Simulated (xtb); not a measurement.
xtb input (GFN2-xTB):

```bash
xtb mol.xyz --gfn 2 --sp --chrg 0 --uhf 0
```
mol.xyz:
```
6

C     -0.00552043     0.00459894    -1.17388509
C      0.00131904    -0.00109886     0.28048569
N      0.00672398    -0.00560159     1.42981145
H     -0.00547550     1.02956237    -1.54542667
H      0.87817519    -0.50722791    -1.55560292
H     -0.89455918    -0.50412383    -1.54725412
```

Output:

```
-----------------------------------------------------------
     |                   =====================                   |
     |                           x T B                           |
     |                   =====================                   |
     |                         S. Grimme                         |
     |          Mulliken Center for Theoretical Chemistry        |
     |                    University of Bonn                     |
      -----------------------------------------------------------

   xtb is free software: you can redistribute it and/or modify it under
   the terms of the GNU Lesser General Public License as published by
   the Free Software Foundation, either version 3 of the License, or
   (at your option) any later version.

   xtb is distributed in the hope that it will be useful,
   but WITHOUT ANY WARRANTY; without even the implied warranty of
   MERCHANTABILITY or FITNESS FOR A PARTICULAR PURPOSE.  See the
   GNU Lesser General Public License for more details.

   Cite this work as:
   * C. Bannwarth, E. Caldeweyher, S. Ehlert, A. Hansen, P. Pracht,
     J. Seibert, S. Spicher, S. Grimme, WIREs Comput. Mol. Sci., 2020, 11,
     e01493. DOI: 10.1002/wcms.1493

   for GFN2-xTB:
   * C. Bannwarth, S. Ehlert and S. Grimme., J. Chem. Theory Comput., 2019,
     15, 1652-1671. DOI: 10.1021/acs.jctc.8b01176
   for GFN1-xTB:
   * S. Grimme, C. Bannwarth, P. Shushkov, J. Chem. Theory Comput., 2017,
     13, 1989-2009. DOI: 10.1021/acs.jctc.7b00118
   for GFN0-xTB:
   * P. Pracht, E. Caldeweyher, S. Ehlert, S. Grimme, ChemRxiv, 2019, preprint.
     DOI: 10.26434/chemrxiv.8326202.v1
   for GFN-FF:
   * S. Spicher and S. Grimme, Angew. Chem. Int. Ed., 2020, 59, 15665-15673.
     DOI: 10.1002/anie.202004239

   for ALPB and GBSA implicit solvation:
   * S. Ehlert, M. Stahn, S. Spicher, S. Grimme, J. Chem. Theory Comput.,
     2021, 17, 4250-4261. DOI: 10.1021/acs.jctc.1c00471

   for ddCOSMO and CPCM-X implicit solvation:
   * M. Stahn, S. Ehlert, S. Grimme, J. Phys. Chem. A,
     2023, XX, XXXX-XXXX. DOI: 10.1021/acs.jpca.3c04382

   for DFT-D4:
   * E. Caldeweyher, C. Bannwarth and S. Grimme, J. Chem. Phys., 2017,
     147, 034112. DOI: 10.1063/1.4993215
   * E. Caldeweyher, S. Ehlert, A. Hansen, H. Neugebauer, S. Spicher,
     C. Bannwarth and S. Grimme, J. Chem. Phys., 2019, 150, 154122.
     DOI: 10.1063/1.5090222
   * E. Caldeweyher, J.-M. Mewes, S. Ehlert and S. Grimme, Phys. Chem. Chem. Phys.
     2020, 22, 8499-8512. DOI: 10.1039/D0CP00502A

   for sTDA-xTB:
   * S. Grimme and C. Bannwarth, J. Chem. Phys., 2016, 145, 054103.
     DOI: 10.1063/1.4959605

   in the mass-spec context:
   * V. Asgeirsson, C. Bauer and S. Grimme, Chem. Sci., 2017, 8, 4879.
[...]
        12                          0.1562670               4.2522
        13                          0.2021759               5.5015
       ...                                ...                  ...
        15                          1.0999810              29.9320
      -------------------------------------------------------------
                  HL-Gap            0.2215816 Eh            6.0295 eV
             Fermi-level           -0.3175008 Eh           -8.6396 eV

 SCC (total)                   0 d,  0 h,  0 min,  0.003 sec
 SCC setup                      ...        0 min,  0.000 sec (  2.211%)
 Dispersion                     ...        0 min,  0.000 sec (  0.932%)
 classical contributions        ...        0 min,  0.000 sec (  1.683%)
 integral evaluation            ...        0 min,  0.000 sec ( 10.602%)
 iterations                     ...        0 min,  0.001 sec ( 53.780%)
 molecular gradient             ...        0 min,  0.001 sec ( 26.311%)
 printout                       ...        0 min,  0.000 sec (  4.066%)

         :::::::::::::::::::::::::::::::::::::::::::::::::::::
         ::                     SUMMARY                     ::
         :::::::::::::::::::::::::::::::::::::::::::::::::::::
         :: total energy              -8.688078902194 Eh    ::
         :: gradient norm              0.020504368229 Eh/a0 ::
         :: HOMO-LUMO gap              6.029542519741 eV    ::
         ::.................................................::
         :: SCC energy                -8.859691786316 Eh    ::
         :: -> isotropic ES            0.009569491383 Eh    ::
         :: -> anisotropic ES          0.001598776921 Eh    ::
         :: -> anisotropic XC          0.018789852485 Eh    ::
         :: -> dispersion             -0.001738956173 Eh    ::
         :: repulsion energy           0.171612884123 Eh    ::
         :: add. restraining           0.000000000000 Eh    ::
         :: total charge              -0.000000000000 e     ::
         :::::::::::::::::::::::::::::::::::::::::::::::::::::

           -------------------------------------------------
          |                Property Printout                |
           -------------------------------------------------

    * Orbital Energies and Occupations

         #    Occupation            Energy/Eh            Energy/eV
      -------------------------------------------------------------
         1        2.0000           -0.6483216             -17.6417
         2        2.0000           -0.6325799             -17.2134
         3        2.0000           -0.5439266             -14.8010
         4        2.0000           -0.5245833             -14.2746
         5        2.0000           -0.5245833             -14.2746
         6        2.0000           -0.4653915             -12.6639
         7        2.0000           -0.4653914             -12.6639
         8        2.0000           -0.4282916             -11.6544 (HOMO)
         9                         -0.2067100              -5.6249 (LUMO)
        10                         -0.2067100              -5.6249
        11                          0.1004993               2.7347
        12                          0.1562670               4.2522
        13                          0.2021759               5.5015
        14                          0.2021759               5.5015
        15                          1.0999810              29.9320
Note: The following floating-point exceptions are signalling: IEEE_DENORMAL
normal termination of xtb
      -------------------------------------------------------------
                  HL-Gap            0.2215816 Eh            6.0295 eV
             Fermi-level           -0.3175008 Eh           -8.6396 eV

     #   Z          covCN         q      C6AA      α(0)
     1   6 C        3.753    -0.105    22.562     6.773
     2   6 C        1.889     0.117    28.238     8.583
     3   7 N        0.911    -0.236    26.182     7.401
     4   1 H        0.924     0.075     2.034     2.230
     5   1 H        0.924     0.075     2.034     2.230
     6   1 H        0.924     0.075     2.034     2.230

 Mol. C6AA /au·bohr⁶  :        377.443811
 Mol. C8AA /au·bohr⁸  :       8627.616278
 Mol. α(0) /au        :         29.447343

Wiberg/Mayer (AO) data.
largest (>0.10) Wiberg bond orders for each atom

 ---------------------------------------------------------------------------
     #   Z sym  total        # sym  WBO       # sym  WBO       # sym  WBO
 ---------------------------------------------------------------------------
     1   6 C    3.995 --     2 C    1.063     5 H    0.956     6 H    0.956
                             4 H    0.956
     2   6 C    3.944 --     3 N    2.855     1 C    1.063
     3   7 N    3.008 --     2 C    2.855
     4   1 H    0.994 --     1 C    0.956
     5   1 H    0.994 --     1 C    0.956
     6   1 H    0.994 --     1 C    0.956
 ---------------------------------------------------------------------------

Topologies differ in total number of bonds
Writing topology from bond orders to xtbtopo.mol

molecular dipole:
                 x           y           z       tot (Debye)
 q only:       -0.005       0.004      -1.001
   full:       -0.007       0.006      -1.512       3.842
molecular quadrupole (traceless):
                xx          xy          yy          xz          yz          zz
 q only:        0.352       0.000       0.352      -0.005       0.004      -0.704
  q+dip:        0.605       0.000       0.605      -0.009       0.007      -1.209
   full:        1.397       0.000       1.397      -0.020       0.016      -2.794

           -------------------------------------------------
          | TOTAL ENERGY               -8.688078902194 Eh   |
          | GRADIENT NORM               0.020504368229 Eh/α |
          | HOMO-LUMO GAP               6.029542519741 eV   |
           -------------------------------------------------

------------------------------------------------------------------------
------------------------------------------------------------------------
 total:
 SCF:
```
